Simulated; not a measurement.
**AlBNH (triplet): from a generated start to a stationary point**

Aim: relax a generated start of AlBNH (triplet) and see which bonds hold.

Method: UKS PBE0/def2-TZVP; program: unnamed code, Gaussian basis.

**1. Where the work starts**

4 atoms, charge 0, spin multiplicity 3.

Atoms are counted from 1 here; the program's logs count them from 0.

Bond lengths: B1–Al2 1.974 Å, Al2–N3 1.713 Å, N3–H4 1.016 Å. Angles: B1–Al2–N3 178.7°, Al2–N3–H4 128.5°.

The start was built by rule and, where that kept it together, relaxed with GFN2-xTB. Sticks and bond lists go by distance. 

**2. Relaxation**

File in.yaml:

```yaml
crystal:
  periodic: [false, false, false]
  atoms:
    - {symbol: B, position_ang: [-2.500196, -0.163070, -0.001698]}
    - {symbol: Al, position_ang: [-0.526120, -0.173196, -0.001444]}
    - {symbol: N, position_ang: [1.186078, -0.220757, -0.001013]}
    - {symbol: H, position_ang: [1.840238, 0.557022, 0.004156]}
basis:
  gaussian: {orbitals: def2-TZVP}
magnetization: {spin_polarized: true, initial_magnetization: 2}
hamiltonian: {xc: pbe0}
relax: {f_tol: 0.004, max_steps: 80}
```

On the command line:

```bash
$ dft run in.yaml --threads 1 --pin off --events-out ev --progress --plain --max-ram 2176MiB
```

The log of the run:

```text
Functional definition: PBE0
  name "PBE0"
  cite "Adamo & Barone, J. Chem. Phys. 110, 6158 (1999) doi:10.1063/1.478522"
  cite "Perdew, Burke & Ernzerhof, Phys. Rev. Lett. 77, 3865 (1996) doi:10.1103/PhysRevLett.77.3865"
  parent pbe
  parameter a = 0.25
  parameter kappa = 0.804
  parameter beta = 0.06672455060314922
  exchange = (1 - a)*pbe_x(kappa = kappa, mu = beta*pi^2/3) + a*exact_x
  correlation = pbe_c(beta = beta)
647 factors; their error is unknown
mean field evaluation 1: about -8754.6723 eV, gradient 5.4e1 eV
mean field evaluation 2: about -8571.0533 eV, gradient 1.3e2 eV
mean field evaluation 4: about -8720.3606 eV, gradient 7.6e1 eV
mean field evaluation 8: about -8768.4855 eV, gradient 7.5e-1 eV
mean field evaluation 16: about -8768.5124 eV, gradient 1.7e-2 eV
mean field evaluation 32: about -8768.5124 eV, gradient 8.1e-6 eV
mean field evaluation 64: about -8767.5395 eV, gradient 3.0e0 eV
mean field -8768.51237150 eV, -322.2368861414 hartree, gradient 8.1e-6 eV, S^2 2.347005; 9 other end points of the search recorded, 0 dependent functions left out
the calculation of the forces begins
reference -8768.51239960 eV, -322.2368871743 hartree; 14, 12 occupied and 91, 93 virtual orbitals, 647 factors
relax step   1: F+E_penalty+E_count = -8768.51237150 eV  Δ(F+E_penalty+E_count) = +0.000e0 eV  max|allowed force component| = 8.882e-1 eV/Å  Δτ_max = 0.0000 Å  (288 SCF iters, accepted)
these checks for a lower state are left out or cut short: starts, cluster_reference, orbital_swaps, neighbouring_geometries, increment
647 factors; their error is unknown
mean field -8768.53368577 eV, -322.2376694264 hartree, gradient 1.2e-5 eV, S^2 2.288816; 0 other end points of the search recorded, 0 dependent functions left out
the calculation of the forces begins
reference -8768.53371394 eV, -322.2376704618 hartree; 14, 12 occupied and 91, 93 virtual orbitals, 647 factors
relax step   2: F+E_penalty+E_count = -8768.53368577 eV  Δ(F+E_penalty+E_count) = -2.131e-2 eV  max|allowed force component| = 6.428e-1 eV/Å  Δτ_max = 0.0384 Å  (61 SCF iters, accepted)
these checks for a lower state are left out or cut short: starts, cluster_reference, orbital_swaps, neighbouring_geometries, increment
647 factors; their error is unknown
mean field evaluation 96: about -8768.3814 eV, gradient 8.6e0 eV
mean field -8768.56040204 eV, -322.2386512312 hartree, gradient 7.8e-6 eV, S^2 2.077432; 0 other end points of the search recorded, 0 dependent functions left out
the calculation of the forces begins
reference -8768.56043004 eV, -322.2386522601 hartree; 14, 12 occupied and 91, 93 virtual orbitals, 647 factors
relax step   3: F+E_penalty+E_count = -8768.56040204 eV  Δ(F+E_penalty+E_count) = -2.672e-2 eV  max|allowed force component| = 3.147e-1 eV/Å  Δτ_max = 0.1479 Å  (70 SCF iters, accepted)
these checks for a lower state are left out or cut short: starts, cluster_reference, orbital_swaps, neighbouring_geometries, increment
647 factors; their error is unknown
mean field -8768.56050190 eV, -322.2386549010 hartree, gradient 1.4e-6 eV, S^2 2.084857; 0 other end points of the search recorded, 0 dependent functions left out
the calculation of the forces begins
reference -8768.56052989 eV, -322.2386559297 hartree; 14, 12 occupied and 91, 93 virtual orbitals, 647 factors
relax step   4: F+E_penalty+E_count = -8768.56050190 eV  Δ(F+E_penalty+E_count) = -9.986e-5 eV  max|allowed force component| = 3.663e-1 eV/Å  Δτ_max = 0.0211 Å  (68 SCF iters, accepted)
these checks for a lower state are left out or cut short: starts, cluster_reference, orbital_swaps, neighbouring_geometries, increment
647 factors; their error is unknown
mean field evaluation 128: about -8768.5643 eV, gradient 2.8e-5 eV
mean field -8768.56428989 eV, -322.2387941071 hartree, gradient 7.4e-6 eV, S^2 2.069753; 0 other end points of the search recorded, 0 dependent functions left out
the calculation of the forces begins
reference -8768.56431799 eV, -322.2387951399 hartree; 14, 12 occupied and 91, 93 virtual orbitals, 647 factors
relax step   5: F+E_penalty+E_count = -8768.56428989 eV  Δ(F+E_penalty+E_count) = -3.788e-3 eV  max|allowed force component| = 3.122e-1 eV/Å  Δτ_max = 0.0482 Å  (60 SCF iters, accepted)
these checks for a lower state are left out or cut short: starts, cluster_reference, orbital_swaps, neighbouring_geometries, increment
647 factors; their error is unknown
mean field -8768.56694739 eV, -322.2388917683 hartree, gradient 9.3e-6 eV, S^2 2.084984; 0 other end points of the search recorded, 0 dependent functions left out
the calculation of the forces begins
reference -8768.56697546 eV, -322.2388928001 hartree; 14, 12 occupied and 91, 93 virtual orbitals, 647 factors
relax step   6: F+E_penalty+E_count = -8768.56694739 eV  Δ(F+E_penalty+E_count) = -2.657e-3 eV  max|allowed force component| = 6.921e-2 eV/Å  Δτ_max = 0.0264 Å  (62 SCF iters, accepted)
these checks for a lower state are left out or cut short: starts, cluster_reference, orbital_swaps, neighbouring_geometries, increment
647 factors; their error is unknown
mean field -8768.56712436 eV, -322.2388982721 hartree, gradient 6.9e-6 eV, S^2 2.081806; 0 other end points of the search recorded, 0 dependent functions left out
the calculation of the forces begins
reference -8768.56715241 eV, -322.2388993027 hartree; 14, 12 occupied and 91, 93 virtual orbitals, 647 factors
relax step   7: F+E_penalty+E_count = -8768.56712436 eV  Δ(F+E_penalty+E_count) = -1.770e-4 eV  max|allowed force component| = 1.219e-2 eV/Å  Δτ_max = 0.0102 Å  (62 SCF iters, accepted)
these checks for a lower state are left out or cut short: starts, cluster_reference, orbital_swaps, neighbouring_geometries, increment
647 factors; their error is unknown
mean field evaluation 160: about -8768.5671 eV, gradient 1.4e-5 eV
mean field -8768.56712927 eV, -322.2388984525 hartree, gradient 7.2e-6 eV, S^2 2.084477; 0 other end points of the search recorded, 0 dependent functions left out
the calculation of the forces begins
reference -8768.56715733 eV, -322.2388994835 hartree; 14, 12 occupied and 91, 93 virtual orbitals, 647 factors
relax step   8: F+E_penalty+E_count = -8768.56712927 eV  Δ(F+E_penalty+E_count) = -4.908e-6 eV  max|allowed force component| = 9.016e-3 eV/Å  Δτ_max = 0.0020 Å  (51 SCF iters, accepted)
these checks for a lower state are left out or cut short: starts, cluster_reference, orbital_swaps, neighbouring_geometries, increment
647 factors; their error is unknown
mean field -8768.56713161 eV, -322.2388985386 hartree, gradient 8.6e-6 eV, S^2 2.083363; 0 other end points of the search recorded, 0 dependent functions left out
the calculation of the forces begins
reference -8768.56715966 eV, -322.2388995694 hartree; 14, 12 occupied and 91, 93 virtual orbitals, 647 factors
relax step   9: F+E_penalty+E_count = -8768.56713161 eV  Δ(F+E_penalty+E_count) = -2.342e-6 eV  max|allowed force component| = 1.693e-4 eV/Å  Δτ_max = 0.0008 Å  (51 SCF iters, accepted)
647 factors; their error is unknown
mean field evaluation 192: about -8768.5671 eV, gradient 2.2e-2 eV
mean field evaluation 224: about -8767.4537 eV, gradient 7.0e0 eV
mean field -8768.56713161 eV, -322.2388985386 hartree, gradient 8.6e-6 eV, S^2 2.083363; 7 other end points of the search recorded, 0 dependent functions left out
the calculation of the forces begins
reference -8768.56715966 eV, -322.2388995694 hartree; 14, 12 occupied and 91, 93 virtual orbitals, 647 factors
Total energy: -8768.56715966 eV, -322.2388995694 hartree
Atom 0 at    -2.545006    -0.290613    -0.002613 Å, force    -0.000105    -0.000061    -0.000002 eV/Å
Atom 1 at    -0.524320     0.018090    -0.000054 Å, force     0.000060     0.000115     0.000004 eV/Å
Atom 2 at     1.130369    -0.163928    -0.000676 Å, force    -0.000124    -0.000169    -0.000001 eV/Å
Atom 3 at     1.938957     0.436451     0.003344 Å, force     0.000168     0.000115    -0.000001 eV/Å
Dipole moment:    -0.419483     0.248435     0.001425 e Å
```

Wall time 42 s (1 thread of Intel Xeon 6975P-C, shared host); peak memory 0.25 GiB.

Along the way:

| step | energy from step 1 (eV) | largest force component (eV/Å) |
| --- | --- | --- |
| 1 | 0.0000 | 0.8882 |
| 2 | -0.0213 | 0.6428 |
| 3 | -0.0480 | 0.3147 |
| 4 | -0.0481 | 0.3663 |
| 5 | -0.0519 | 0.3122 |
| 6 | -0.0546 | 0.0692 |
| 7 | -0.0548 | 0.0122 |
| 8 | -0.0548 | 0.0090 |
| 9 | -0.0548 | 0.0002 |

Close pairs (by a distance rule), those that changed most:

| bond | before (Å) | after (Å) | change (Å) |
| --- | --- | --- | --- |
| B1–Al2 | 1.974 | 2.044 | +0.070 |
| Al2–N3 | 1.713 | 1.665 | -0.048 |
| N3–H4 | 1.016 | 1.007 | -0.009 |

Mulliken charges at the end point, from the report:

| atom | value (e) |
| --- | --- |
| B1 | 0.06 |
| Al2 | 0.29 |
| N3 | -0.57 |
| H4 | 0.23 |

At the end: Bond lengths: B1–Al2 2.044 Å, Al2–N3 1.665 Å, N3–H4 1.007 Å. Angles: B1–Al2–N3 165.0°, Al2–N3–H4 137.1°.

**3. What came out**

```
                  quantity          value
                     steps              9
             energy gained       0.055 eV
shift from the start (rms)        0.146 Å
              total energy  -8768.5672 eV
             dipole moment         2.34 D
                      ⟨S²⟩          2.083
```

In words: The bonds of the start are those of the end. B1–Al2 went from 1.974 to 2.044 Å. No vibrations were run, so this is a stationary point, not a proven minimum, and this spin need not be the ground state's.
